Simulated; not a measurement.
**PBE0/STO-3G run of P2 (diphosphorus)**

What is the vertical ionisation energy of P2 (diphosphorus) at PBE0/STO-3G? 

Program for the calculation: unnamed code.

36 further runs of the same task are left out: 13 that didn't finish, 23 set aside as unsound or not needed.

**Measured values to compare with.**

From NIST CCCBDB, for the gas: vertical ionisation energy 10.62 eV.

How close the calculation comes is told below.

**1. The structure to begin with**

P2 has 2 atoms, charge 0, and is taken as a singlet. As SMILES, `P#P`. The bond length is the measured one.

Bond lengths: P1–P2 1.893 Å.

**2. The energy at PBE0/STO-3G**

File input.yaml:

```yaml
crystal:
  periodic: [false, false, false]
  atoms:
    - {symbol: P, position_ang: [0.000000, 0.000000, 0.000000]}
    - {symbol: P, position_ang: [0.000000, 0.000000, 1.893400]}
basis:
  gaussian:
    orbitals: STO-3G
hamiltonian:
  xc: {name: PBE0}
accuracy: high
```

Started as:

```bash
dft run input.yaml --threads 1 --pin off --max-ram 2610MiB --events-out events.jsonl --progress --plain --runs-dir runs
```

Standard output:

```text
Warning: RAYON_NUM_THREADS=1 ignored (pool sized by the plan → 1); use --threads N
Functional definition: PBE0
  name "PBE0"
  parameter a = 0.25
  parameter kappa = 0.804
  parameter beta = 0.06672455060314922
  exchange = (1 - a)*pbe_x(kappa = kappa, mu = beta*pi^2/3) + a*exact_x
  correlation = pbe_c(beta = beta)
299 factors; integrals over basis functions are off by at most 6.0e-9 eV
mean field evaluation 1: about -18359.0431 eV, gradient 2.7e0 eV
mean field evaluation 2: about -18359.0766 eV, gradient 2.0e-1 eV
mean field evaluation 4: about -18359.0613 eV, gradient 8.6e-2 eV
mean field evaluation 8: about -18359.0613 eV, gradient 4.6e-4 eV
mean field -18359.06134909 eV, -674.6830603601 hartree, gradient 1.8e-9 eV, S^2 0.000000; 0 other end points of the search recorded, 0 dependent functions left out
reference -18359.06135001 eV, -674.6830603941 hartree; 15, 15 occupied and 3, 3 virtual orbitals, 299 factors
Total energy: -18359.06135001 eV, -674.6830603941 hartree
```

Wall time 0.55 s (1 thread of Arm Neoverse V2, shared host).

**3. The doublet cation**

File in.yaml:

```yaml
basis:
  gaussian: {orbitals: STO-3G}
crystal:
  periodic: [false, false, false]
  atoms:
    - {symbol: P, position_ang: [0.000000, 0.000000, 0.000000]}
    - {symbol: P, position_ang: [0.000000, 0.000000, 1.893400]}
total_charge: 1
magnetization: {spin_polarized: true, initial_magnetization: 1}
hamiltonian: {xc: {name: PBE0}}
accuracy: high
```

Started as:

```bash
dft run in.yaml --threads 1 --pin off --max-ram 2610MiB --events-out events.jsonl --progress --plain --runs-dir runs
```

Standard output, cut to the lines that bear on the results:

```text
Warning: RAYON_NUM_THREADS=1 ignored (pool sized by the plan → 1); use --threads N
[... 7 set-up lines as earlier in the session ...]
299 factors; integrals over basis functions are off by at most 6.0e-9 eV
mean field evaluation 1: about -18351.5640 eV, gradient 2.0e0 eV
mean field evaluation 2: about -18351.6039 eV, gradient 1.8e-1 eV
mean field evaluation 4: about -18351.5987 eV, gradient 5.3e-2 eV
mean field evaluation 8: about -18351.5987 eV, gradient 5.9e-4 eV
mean field evaluation 16: about -18351.5990 eV, gradient 2.5e-1 eV
mean field evaluation 32: about -18351.5987 eV, gradient 1.7e-7 eV
mean field -18351.59987534 eV, -674.4088562576 hartree, gradient 1.1e-8 eV, S^2 0.753035; 5 other end points of the search recorded, 0 dependent functions left out
reference -18351.59987629 eV, -674.4088562925 hartree; 15, 14 occupied and 3, 4 virtual orbitals, 299 factors
Total energy: -18351.59987629 eV, -674.4088562925 hartree
```

Wall time 2.2 s (1 thread of Arm Neoverse V2, shared host); peak memory 0.11 GiB.

**4. Summary of results**

Level: PBE0/STO-3G.

| quantity | value |
| --- | --- |
| singlet P2: total energy | -674.68306 Eh |
| doublet cation: total energy | -674.40886 Eh |
| doublet cation: ⟨S²⟩ | 0.753 |
| vertical ionisation energy (to the doublet cation) | 7.461 eV |

What this shows: Removing an electron at fixed nuclei costs 7.46 eV (172 kcal/mol). The measured vertical value is 10.62 eV (NIST CCCBDB): this level is 3.16 eV (30 %) too low. In a minimal basis such a difference can be off by several eV, whatever the method.
